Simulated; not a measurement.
# H2O2: geometry and frequencies at several levels

Wanted for H2O2: geometry and frequencies at several levels.

Program: an electronic-structure code. Level of theory: the levels named in each step. These are calculated values, not measurements.

**Experimental background.**

Hydrogen peroxide is a twisted chain in which a single O–O bond joins two hydroxyl groups turned out of a common plane. In the gas the O–O bond is 1.4518 ± 0.0006 Å long and the O–H bond 0.962 ± 0.001 Å, with an H–O–O angle of 100.0 ± 0.1° and a dihedral angle of 113.7 ± 0.2° [2]. These are equilibrium parameters, fitted to the rotational constants of HOOH, HOOD and DOOD after coupled-cluster corrections for vibration [2]. They can be compared directly with a computed minimum, though they are not wholly independent of theory.

The measured rotational constants describe the vibrating molecule. For the ground state of HOOH, A, B and C are 301730.35, 26168.41 and 25158.11 MHz, and for DOOD 165084.51, 23328.73 and 22018.50 MHz, all quoted from earlier work [2]. Vibrational averaging places them below the constants of the static equilibrium structure, so a calculation at the minimum should give larger ones.

The two hydroxyl groups can also tunnel through the trans barrier between mirror-image forms, which splits the ground state. In HOOD, studied by submillimetre and far-infrared spectroscopy in a flowing gas of mixed isotopologues at room temperature, the splitting is 173461.54 ± 0.02 MHz [2], or roughly 6 cm⁻¹. The fit includes interaction between the two sublevels and gives each its own constants: A, B and C are 212836.71, 24848.38 and 23397.99 MHz in the lower, and 212665.34, 24812.97 and 23447.92 MHz in the upper, with fit uncertainties below 0.1 MHz [2]. A static calculation has no such splitting; it appears only when the torsional motion is solved on the potential. It also depends strongly on isotope, and in HOOH is roughly twice as large.

The infrared bands belong to H₂O₂ in ices and are doubtful as frequencies of the free molecule. After electron-irradiated water ice had been warmed to 170 K and most of the water had sublimed, the residue showed the asymmetric bend at 1389 cm⁻¹, the symmetric bend at 1454 cm⁻¹ and their combination at 2848 cm⁻¹ [3]. In the crystalline water ice at 12 K the combination band lay at 2851 ± 2 cm⁻¹ and was about 45 cm⁻¹ wide [3]. Hydrogen bonding stiffens the bends, the asymmetric one most, and so puts them well above their gas-phase positions. H₂¹⁸O₂, formed at 10 K in an ice grown from acetylene, ¹⁸O₂ and hydrogen atoms, absorbed at 832 and 1384 cm⁻¹ in reflection–absorption spectra [1]; the lower band is probably the O–O stretch.

Sources

[1] "Formation of complex molecules in translucent clouds: Acetaldehyde, vinyl alcohol, ketene, and ethanol via nonenergetic processing of C2H2 ice" (2020, arXiv:2002.06971)
[2] "Accidental Interaction in the Torsional Spectrum of Singly Deuterated Hydrogen Peroxide HOOD" (2021, arXiv:2105.09186)
[3] "Formation of Hydrogen, Oxygen, and Hydrogen Peroxide in Electron Irradiated Crystalline Water Ice" (2005, arXiv:astro-ph/0511548)

The values used for the comparison:

From NIST CCCBDB Release 22 (SRD 101), experimental dipoles, for the gas of H2O2: dipole moment 1.77 D.

How close the calculation comes is told below.

### 1 The system as given

Bond lengths: O1–O2 1.421 Å, O1–H3 0.966 Å, O2–H4 0.966 Å. Angles: O1–O2–H4 102.1°, O2–O1–H3 102.1°.

As a file:

```xyz
4

O    -0.6336   -0.0012    0.3214
O     0.6336    0.0016   -0.3214
H    -1.2410   -0.0252   -0.4292
H     1.2410    0.0198    0.4293
```

### 2 A rough first relaxation, PBE-D4/def2-SVP

This run stands in another session on the same molecule. It ended at:

```xyz
4

O    -0.6647    0.2437    0.2989
O     0.6589    0.2478   -0.3081
H    -1.1542   -0.2690   -0.3773
H     1.1600   -0.2276    0.3866
```

### 3 Relaxation, PBE0-D4/def2-TZVPP

This run stands in another session on the same molecule. It ended at:

```xyz
4

O    -0.6575    0.2590    0.2774
O     0.6514    0.2638   -0.2872
H    -1.1326   -0.2840   -0.3598
H     1.1387   -0.2438    0.3696
```

### 4 Frequencies, PBE0-D4/def2-TZVPP

input.yaml reads:

```yaml
crystal:
  periodic: [false, false, false]
  atoms:
    - { symbol: O, position_ang: [-0.65751477, 0.25904342, 0.27741773] }
    - { symbol: O, position_ang: [0.65139758, 0.26381036, -0.2871879] }
    - { symbol: H, position_ang: [-1.13257156, -0.28404793, -0.3597541] }
    - { symbol: H, position_ang: [1.13874874, -0.24384587, 0.36961426] }
basis:
  gaussian: { orbitals: def2-TZVPP }
hamiltonian:
  xc: pbe0
  dispersion: d4
phonons: {}
```

On the command line:

```
dft run input.yaml --threads 2 --pin off --max-ram 5120MiB --backend cpu --events-out ev --progress --plain --runs-dir out
```

Standard output (excerpt; [...] marks lines left out):

```text
Warning: RAYON_NUM_THREADS=2 ignored (pool sized by the plan → 2); use --threads N
[...]
Functional definition: PBE0
[...]
420 factors; their error is unknown
[...]
mean field -4121.38274622 eV, -151.4580223500 hartree, gradient 1.4e-5 eV, S^2 0.000000; 0 other end points of the search recorded, 0 dependent functions left out
[...]
reference -4121.38276188 eV, -151.4580229255 hartree; 9, 9 occupied and 81, 81 virtual orbitals, 420 factors
[...]
420 factors; their error is unknown
[...]
mean field -4121.38261419 eV, -151.4580174979 hartree, gradient 2.8e-6 eV, S^2 0.000000; 0 other end points of the search recorded, 0 dependent functions left out
[...]
reference -4121.38262987 eV, -151.4580180741 hartree; 9, 9 occupied and 81, 81 virtual orbitals, 420 factors
[...]
420 factors; their error is unknown
mean field -4121.38261939 eV, -151.4580176891 hartree, gradient 1.6e-6 eV, S^2 0.000000; 0 other end points of the search recorded, 0 dependent functions left out
[...]
reference -4121.38263503 eV, -151.4580182639 hartree; 9, 9 occupied and 81, 81 virtual orbitals, 420 factors
[...]
420 factors; their error is unknown
[...]
mean field -4121.38268581 eV, -151.4580201300 hartree, gradient 1.6e-6 eV, S^2 0.000000; 0 other end points of the search recorded, 0 dependent functions left out
[...]
reference -4121.38270148 eV, -151.4580207060 hartree; 9, 9 occupied and 81, 81 virtual orbitals, 420 factors
[...]
420 factors; their error is unknown
[...]
reference -4121.38271182 eV, -151.4580210857 hartree; 9, 9 occupied and 81, 81 virtual orbitals, 420 factors
[...]
420 factors; their error is unknown
mean field -4121.38269324 eV, -151.4580204032 hartree, gradient 1.5e-6 eV, S^2 0.000000; 0 other end points of the search recorded, 0 dependent functions left out
[...]
reference -4121.38270892 eV, -151.4580209792 hartree; 9, 9 occupied and 81, 81 virtual orbitals, 420 factors
[...]
420 factors; their error is unknown
mean field -4121.38267098 eV, -151.4580195849 hartree, gradient 2.8e-6 eV, S^2 0.000000; 0 other end points of the search recorded, 0 dependent functions left out
[...]
reference -4121.38268662 eV, -151.4580201598 hartree; 9, 9 occupied and 81, 81 virtual orbitals, 420 factors
[...]
420 factors; their error is unknown
[...]
mean field -4121.38266866 eV, -151.4580194998 hartree, gradient 1.5e-6 eV, S^2 0.000000; 0 other end points of the search recorded, 0 dependent functions left out
[...]
reference -4121.38268434 eV, -151.4580200758 hartree; 9, 9 occupied and 81, 81 virtual orbitals, 420 factors
Total energy: -4121.39747788 eV, -151.4585637285 hartree
Atom 0 at    -0.657515     0.259043     0.277418 Å, force    -0.000044    -0.000006     0.000055 eV/Å
Atom 1 at     0.651398     0.263810    -0.287188 Å, force     0.000044    -0.000007    -0.000054 eV/Å
Atom 2 at    -1.132572    -0.284048    -0.359754 Å, force     0.000031     0.000007    -0.000011 eV/Å
Atom 3 at     1.138749    -0.243846     0.369614 Å, force    -0.000031     0.000006     0.000011 eV/Å
Dipole moment:     0.004441    -0.379546     0.007091 e Å
Vibrations: 389.62 1007.37 1355.25 1465.10 3828.35 3828.78 cm⁻¹, zero-point energy 0.736124 eV
```

It took 2.9 s on 2 threads of Intel Xeon 6975P-C (Granite Rapids), shared host; peak memory 0.13 GiB.

Harmonic frequencies (cm⁻¹; negative: imaginary): 390, 1007, 1355, 1465, 3828, 3829.

### 5 Relaxation, PBE-D4/def2-TZVPP

input.yaml: that of step 4 with these lines changed.

```diff
@@ -10,4 +10,6 @@
 hamiltonian:
-  xc: pbe0
+  xc: pbe
   dispersion: d4
-phonons: {}
+relax:
+  f_tol: 0.002
+  max_steps: 150
```

On the command line:

```
dft run input.yaml --threads 2 --pin off --max-ram 5120MiB --backend cpu --events-out ev --progress --plain --runs-dir out
```

Standard output (excerpt; [...] marks lines left out):

```text
Warning: RAYON_NUM_THREADS=2 ignored (pool sized by the plan → 2); use --threads N
[...]
Functional definition: PBE
[...]
420 factors; their error is unknown
[...]
mean field -4121.60985926 eV, -151.4663686001 hartree, gradient 1.7e-5 eV, S^2 0.000000; 0 other end points of the search recorded, 0 dependent functions left out
[...]
reference -4121.60988138 eV, -151.4663694132 hartree; 9, 9 occupied and 81, 81 virtual orbitals, 420 factors
relax step   1: F+E_penalty+E_count = -4121.62813139 eV  Δ(F+E_penalty+E_count) = +0.000e0 eV  max|allowed force component| = 8.261e-1 eV/Å  Δτ_max = 0.0000 Å  (27 SCF iters, accepted)
[...]
relax step   5: F+E_penalty+E_count = -4121.65557840 eV  Δ(F+E_penalty+E_count) = -2.970e-4 eV  max|allowed force component| = 3.568e-3 eV/Å  Δτ_max = 0.0029 Å  (31 SCF iters, accepted)
[...]
relax step   6: F+E_penalty+E_count = -4121.65558011 eV  Δ(F+E_penalty+E_count) = -1.709e-6 eV  max|allowed force component| = 6.509e-4 eV/Å  Δτ_max = 0.0006 Å  (32 SCF iters, accepted)
420 factors; their error is unknown
[...]
mean field -4121.63731116 eV, -151.4673774390 hartree, gradient 4.7e-6 eV, S^2 0.000000; 1 other end points of the search recorded, 0 dependent functions left out
[...]
reference -4121.63733342 eV, -151.4673782572 hartree; 9, 9 occupied and 81, 81 virtual orbitals, 420 factors
Total energy: -4121.65560238 eV, -151.4680496289 hartree
Atom 0 at    -0.673256     0.260109     0.290564 Å, force     0.000598     0.000137     0.000156 eV/Å
Atom 1 at     0.667115     0.264752    -0.300372 Å, force    -0.000601     0.000117    -0.000160 eV/Å
Atom 2 at    -1.143701    -0.285319    -0.367087 Å, force    -0.000648    -0.000143    -0.000455 eV/Å
Atom 3 at     1.149902    -0.244582     0.376985 Å, force     0.000651    -0.000111     0.000460 eV/Å
Dipole moment:     0.004286    -0.366331     0.006844 e Å
```

Run time: 2 s. Hardware: 2 threads of Intel Xeon 6975P-C (Granite Rapids), shared host; peak memory 0.12 GiB.

Step by step:

```
step  E - E(step 1) (eV)  largest force component (eV/Å)
   1              0.0000                          0.8261
   2             -0.0204                          0.3932
   3             -0.0270                          0.0684
   4             -0.0271                          0.0959
   5             -0.0274                          0.0036
   6             -0.0274                          0.0007
```

Step 1 is the start.

Before: Bond lengths: O1–O2 1.426 Å, O1–H3 0.963 Å, O2–H4 0.963 Å. Angles: O1–O2–H4 101.1°, O2–O1–H3 101.1°.

After: Bond lengths: O1–O2 1.465 Å, O1–H3 0.975 Å, O2–H4 0.975 Å. Angles: O1–O2–H4 99.9°, O2–O1–H3 99.9°.

### 6 Frequencies, PBE-D4/def2-TZVPP

input.yaml reads:

```yaml
crystal:
  periodic: [false, false, false]
  atoms:
    - { symbol: O, position_ang: [-0.67325615, 0.26010869, 0.29056391] }
    - { symbol: O, position_ang: [0.66711548, 0.26475182, -0.30037157] }
    - { symbol: H, position_ang: [-1.14370094, -0.28531901, -0.36708734] }
    - { symbol: H, position_ang: [1.1499016, -0.24458153, 0.37698499] }
basis:
  gaussian: { orbitals: def2-TZVPP }
hamiltonian:
  xc: pbe
  dispersion: d4
phonons: {}
```

On the command line:

```
dft run input.yaml --threads 2 --pin off --max-ram 5120MiB --backend cpu --events-out ev --progress --plain --runs-dir out
```

Standard output (excerpt; [...] marks lines left out):

```text
Warning: RAYON_NUM_THREADS=2 ignored (pool sized by the plan → 2); use --threads N
[...]
Functional definition: PBE
[...]
420 factors; their error is unknown
[...]
mean field -4121.63731136 eV, -151.4673774462 hartree, gradient 1.3e-5 eV, S^2 0.000000; 0 other end points of the search recorded, 0 dependent functions left out
[...]
reference -4121.63733363 eV, -151.4673782646 hartree; 9, 9 occupied and 81, 81 virtual orbitals, 420 factors
[...]
420 factors; their error is unknown
mean field -4121.63720275 eV, -151.4673734550 hartree, gradient 1.3e-6 eV, S^2 0.000000; 0 other end points of the search recorded, 0 dependent functions left out
[...]
reference -4121.63722505 eV, -151.4673742744 hartree; 9, 9 occupied and 81, 81 virtual orbitals, 420 factors
[...]
420 factors; their error is unknown
[...]
reference -4121.63726198 eV, -151.4673756318 hartree; 9, 9 occupied and 81, 81 virtual orbitals, 420 factors
[...]
420 factors; their error is unknown
[...]
mean field -4121.63723898 eV, -151.4673747863 hartree, gradient 2.2e-6 eV, S^2 0.000000; 0 other end points of the search recorded, 0 dependent functions left out
[...]
reference -4121.63726127 eV, -151.4673756056 hartree; 9, 9 occupied and 81, 81 virtual orbitals, 420 factors
Total energy: -4121.65560258 eV, -151.4680496363 hartree
Atom 0 at    -0.673256     0.260109     0.290564 Å, force     0.000603     0.000136     0.000154 eV/Å
Atom 1 at     0.667115     0.264752    -0.300372 Å, force    -0.000606     0.000116    -0.000159 eV/Å
Atom 2 at    -1.143701    -0.285319    -0.367087 Å, force    -0.000649    -0.000143    -0.000456 eV/Å
Atom 3 at     1.149902    -0.244582     0.376985 Å, force     0.000652    -0.000110     0.000460 eV/Å
Dipole moment:     0.004286    -0.366331     0.006844 e Å
Vibrations: 366.13 902.30 1277.17 1387.13 3652.15 3652.80 cm⁻¹, zero-point energy 0.696647 eV
```

Run time: 2.5 s. Hardware: 2 threads of Intel Xeon 6975P-C (Granite Rapids), shared host; peak memory 0.12 GiB.

Harmonic frequencies (cm⁻¹; negative: imaginary): 366, 902, 1277, 1387, 3652, 3653.

### 7 Relaxation, r2SCAN-D4/def2-TZVPP

input.yaml reads:

```yaml
crystal:
  periodic: [false, false, false]
  atoms:
    - { symbol: O, position_ang: [-0.65751477, 0.25904342, 0.27741773] }
    - { symbol: O, position_ang: [0.65139758, 0.26381036, -0.2871879] }
    - { symbol: H, position_ang: [-1.13257156, -0.28404793, -0.3597541] }
    - { symbol: H, position_ang: [1.13874874, -0.24384587, 0.36961426] }
basis:
  gaussian: { orbitals: def2-TZVPP }
hamiltonian:
  xc: r2scan
  dispersion: d4
relax:
  f_tol: 0.002
  max_steps: 150
```

On the command line:

```
dft run input.yaml --threads 2 --pin off --max-ram 5120MiB --backend cpu --events-out ev --progress --plain --runs-dir out
```

Standard output (excerpt; [...] marks lines left out):

```text
Warning: RAYON_NUM_THREADS=2 ignored (pool sized by the plan → 2); use --threads N
[...]
Functional definition: r2SCAN
[...]
420 factors; their error is unknown
[...]
mean field -4123.69331541 eV, -151.5429342018 hartree, gradient 2.1e-5 eV, S^2 0.000000; 0 other end points of the search recorded, 0 dependent functions left out
[...]
reference -4123.69332101 eV, -151.5429344073 hartree; 9, 9 occupied and 81, 81 virtual orbitals, 420 factors
relax step   1: F+E_penalty+E_count = -4123.69760710 eV  Δ(F+E_penalty+E_count) = +0.000e0 eV  max|allowed force component| = 6.477e-1 eV/Å  Δτ_max = 0.0000 Å  (27 SCF iters, accepted)
[...]
relax step   7: F+E_penalty+E_count = -4123.70974607 eV  Δ(F+E_penalty+E_count) = -3.831e-5 eV  max|allowed force component| = 2.536e-3 eV/Å  Δτ_max = 0.0039 Å  (32 SCF iters, accepted)
[...]
relax step   8: F+E_penalty+E_count = -4123.70974828 eV  Δ(F+E_penalty+E_count) = -2.210e-6 eV  max|allowed force component| = 7.446e-4 eV/Å  Δτ_max = 0.0011 Å  (33 SCF iters, accepted)
420 factors; their error is unknown
[...]
mean field -4123.70545951 eV, -151.5433804891 hartree, gradient 4.6e-6 eV, S^2 0.000000; 1 other end points of the search recorded, 0 dependent functions left out
[...]
reference -4123.70546509 eV, -151.5433806942 hartree; 9, 9 occupied and 81, 81 virtual orbitals, 420 factors
Total energy: -4123.70975386 eV, -151.5435383034 hartree
Atom 0 at    -0.668208     0.252804     0.289522 Å, force     0.000112    -0.000322     0.000287 eV/Å
Atom 1 at     0.662239     0.257375    -0.299056 Å, force    -0.000105    -0.000335    -0.000275 eV/Å
Atom 2 at    -1.138763    -0.277900    -0.366155 Å, force     0.000737     0.000338     0.000043 eV/Å
Atom 3 at     1.144792    -0.237320     0.375778 Å, force    -0.000745     0.000319    -0.000055 eV/Å
Dipole moment:     0.004275    -0.365346     0.006825 e Å
```

Run time: 3.9 s. Hardware: 2 threads of Intel Xeon 6975P-C (Granite Rapids), shared host; peak memory 0.13 GiB.

Step by step:

| step | E - E(step 1) (eV) | largest force component (eV/Å) |
| --- | --- | --- |
| 1 | 0.0000 | 0.6477 |
| 2 | -0.0083 | 0.3382 |
| 3 | -0.0119 | 0.0381 |
| 4 | -0.0109 | 0.1102 |
| 5 | -0.0114 | 0.1552 |
| 6 | -0.0121 | 0.0058 |
| 7 | -0.0121 | 0.0025 |
| 8 | -0.0121 | 0.0007 |

Step 1 is the start. Steps 4, 5 were tried and not accepted.

Before: Bond lengths: O1–O2 1.426 Å, O1–H3 0.963 Å, O2–H4 0.963 Å. Angles: O1–O2–H4 101.1°, O2–O1–H3 101.1°.

After: Bond lengths: O1–O2 1.455 Å, O1–H3 0.966 Å, O2–H4 0.966 Å. Angles: O1–O2–H4 99.9°, O2–O1–H3 99.9°.

### 8 Frequencies, r2SCAN-D4/def2-TZVPP

input.yaml reads:

```yaml
crystal:
  periodic: [false, false, false]
  atoms:
    - { symbol: O, position_ang: [-0.66820818, 0.25280407, 0.28952243] }
    - { symbol: O, position_ang: [0.66223929, 0.25737512, -0.29905581] }
    - { symbol: H, position_ang: [-1.13876268, -0.27789957, -0.3661549] }
    - { symbol: H, position_ang: [1.14479156, -0.23731963, 0.37577827] }
basis:
  gaussian: { orbitals: def2-TZVPP }
hamiltonian:
  xc: r2scan
  dispersion: d4
phonons: {}
```

On the command line:

```
dft run input.yaml --threads 2 --pin off --max-ram 5120MiB --backend cpu --events-out ev --progress --plain --runs-dir out
```

Standard output (excerpt; [...] marks lines left out):

```text
Warning: RAYON_NUM_THREADS=2 ignored (pool sized by the plan → 2); use --threads N
[...]
Functional definition: r2SCAN
[...]
420 factors; their error is unknown
[...]
mean field -4123.70545810 eV, -151.5433804373 hartree, gradient 1.8e-5 eV, S^2 0.000000; 0 other end points of the search recorded, 0 dependent functions left out
[...]
reference -4123.70546368 eV, -151.5433806424 hartree; 9, 9 occupied and 81, 81 virtual orbitals, 420 factors
[...]
420 factors; their error is unknown
mean field -4123.70534162 eV, -151.5433761567 hartree, gradient 3.0e-6 eV, S^2 0.000000; 0 other end points of the search recorded, 0 dependent functions left out
[...]
reference -4123.70534721 eV, -151.5433763619 hartree; 9, 9 occupied and 81, 81 virtual orbitals, 420 factors
[...]
420 factors; their error is unknown
[...]
reference -4123.70538656 eV, -151.5433778082 hartree; 9, 9 occupied and 81, 81 virtual orbitals, 420 factors
[...]
420 factors; their error is unknown
[...]
mean field -4123.70538019 eV, -151.5433775739 hartree, gradient 3.3e-6 eV, S^2 0.000000; 0 other end points of the search recorded, 0 dependent functions left out
[...]
reference -4123.70538577 eV, -151.5433777792 hartree; 9, 9 occupied and 81, 81 virtual orbitals, 420 factors
Total energy: -4123.70975245 eV, -151.5435382516 hartree
Atom 0 at    -0.668208     0.252804     0.289522 Å, force     0.000114    -0.000321     0.000294 eV/Å
Atom 1 at     0.662239     0.257375    -0.299056 Å, force    -0.000106    -0.000335    -0.000281 eV/Å
Atom 2 at    -1.138763    -0.277900    -0.366155 Å, force     0.000738     0.000337     0.000039 eV/Å
Atom 3 at     1.144792    -0.237320     0.375778 Å, force    -0.000746     0.000318    -0.000052 eV/Å
Dipole moment:     0.004275    -0.365346     0.006825 e Å
Vibrations: 359.95 940.31 1324.52 1442.92 3764.62 3764.99 cm⁻¹, zero-point energy 0.718941 eV
```

Run time: 3.8 s. Hardware: 2 threads of Intel Xeon 6975P-C (Granite Rapids), shared host; peak memory 0.14 GiB.

Harmonic frequencies (cm⁻¹; negative: imaginary): 360, 940, 1325, 1443, 3765, 3765.

### 9 Relaxation, B3LYP-D4/def2-TZVPP

input.yaml reads:

```yaml
crystal:
  periodic: [false, false, false]
  atoms:
    - { symbol: O, position_ang: [-0.65751477, 0.25904342, 0.27741773] }
    - { symbol: O, position_ang: [0.65139758, 0.26381036, -0.2871879] }
    - { symbol: H, position_ang: [-1.13257156, -0.28404793, -0.3597541] }
    - { symbol: H, position_ang: [1.13874874, -0.24384587, 0.36961426] }
basis:
  gaussian: { orbitals: def2-TZVPP }
hamiltonian:
  xc: { name: B3LYP }
  dispersion: d4
relax:
  f_tol: 0.002
  max_steps: 150
```

On the command line:

```
dft run input.yaml --threads 2 --pin off --max-ram 5120MiB --backend cpu --events-out ev --progress --plain --runs-dir out
```

Standard output (excerpt; [...] marks lines left out):

```text
Warning: RAYON_NUM_THREADS=2 ignored (pool sized by the plan → 2); use --threads N
[...]
Functional definition: B3LYP
[...]
420 factors; their error is unknown
[...]
mean field -4125.81572611 eV, -151.6209313561 hartree, gradient 1.3e-5 eV, S^2 0.000000; 0 other end points of the search recorded, 0 dependent functions left out
[...]
reference -4125.81588197 eV, -151.6209370840 hartree; 9, 9 occupied and 81, 81 virtual orbitals, 420 factors
relax step   1: F+E_penalty+E_count = -4125.84494518 eV  Δ(F+E_penalty+E_count) = +0.000e0 eV  max|allowed force component| = 5.750e-1 eV/Å  Δτ_max = 0.0000 Å  (27 SCF iters, accepted)
[...]
relax step   5: F+E_penalty+E_count = -4125.85387245 eV  Δ(F+E_penalty+E_count) = -7.321e-5 eV  max|allowed force component| = 1.513e-2 eV/Å  Δτ_max = 0.0031 Å  (31 SCF iters, accepted)
[...]
relax step   6: F+E_penalty+E_count = -4125.85388069 eV  Δ(F+E_penalty+E_count) = -8.243e-6 eV  max|allowed force component| = 1.549e-4 eV/Å  Δτ_max = 0.0003 Å  (31 SCF iters, accepted)
420 factors; their error is unknown
[...]
mean field -4125.82468863 eV, -151.6212607226 hartree, gradient 2.2e-5 eV, S^2 0.000000; 1 other end points of the search recorded, 0 dependent functions left out
[...]
reference -4125.82484437 eV, -151.6212664461 hartree; 9, 9 occupied and 81, 81 virtual orbitals, 420 factors
Total energy: -4125.85403644 eV, -151.6223392348 hartree
Atom 0 at    -0.667326     0.252160     0.285646 Å, force    -0.000155    -0.000017     0.000089 eV/Å
Atom 1 at     0.661371     0.256855    -0.295158 Å, force     0.000155    -0.000016    -0.000088 eV/Å
Atom 2 at    -1.144354    -0.277378    -0.365886 Å, force     0.000042     0.000017     0.000001 eV/Å
Atom 3 at     1.150369    -0.236677     0.375488 Å, force    -0.000043     0.000016    -0.000002 eV/Å
Dipole moment:     0.004318    -0.369024     0.006894 e Å
```

It took 2.3 s on 2 threads of Intel Xeon 6975P-C (Granite Rapids), shared host; peak memory 0.13 GiB.

Step by step:

| step | E - E(step 1) (eV) | largest force component (eV/Å) |
| --- | --- | --- |
| 1 | 0.0000 | 0.5750 |
| 2 | -0.0066 | 0.2693 |
| 3 | -0.0087 | 0.0466 |
| 4 | -0.0089 | 0.0389 |
| 5 | -0.0089 | 0.0151 |
| 6 | -0.0089 | 0.0002 |

Step 1 is the start.

Before: Bond lengths: O1–O2 1.426 Å, O1–H3 0.963 Å, O2–H4 0.963 Å. Angles: O1–O2–H4 101.1°, O2–O1–H3 101.1°.

After: Bond lengths: O1–O2 1.450 Å, O1–H3 0.966 Å, O2–H4 0.966 Å. Angles: O1–O2–H4 100.6°, O2–O1–H3 100.6°.

(Part 1 of 2 ends here.)
